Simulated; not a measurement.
A calculation on fcc Au returned lattice constant a 4.229 Å, bulk modulus 111 GPa, cohesive energy 2.32 eV/atom.

For reference: lattice constant a 4.062 Å (measured, static lattice: zero-point anharmonic expansion removed; as tabulated in Mejia-Rodriguez and Trickey (2018), arXiv:1807.09216); bulk modulus 182 GPa (measured, 0 K value with the zero-point phonon effect removed, our sources range from 175 to 182; as tabulated in Mejia-Rodriguez and Trickey (2018), arXiv:1807.09216).

Which level of theory produced these numbers?
A) Hartree–Fock
B) PBE0
C) B3LYP (VWN-RPA form)
D) PBE-D3(BJ)

C, B3LYP (VWN-RPA form)

The others give: PBE0 4.129 Å, 148 GPa, 2.91 eV/atom; Hartree–Fock 4.332 Å, 73.2 GPa, 1.05 eV/atom; PBE-D3(BJ) 4.103 Å, 162 GPa, 3.69 eV/atom.

Unless a cell is named, each level is at its own relaxed cell (B3LYP (VWN-RPA form) 18.90, Hartree–Fock 20.33, PBE-D3(BJ) 17.26, PBE0 17.60 Å³/atom).

Caveats: the cell is over a tenth larger than the published one: the level's own overestimate (Hartree–Fock, B3LYP (VWN-RPA form)). The program's density-functional and Hartree–Fock values are scalar-relativistic unless marked +SOC, with PAW data made under PBE.
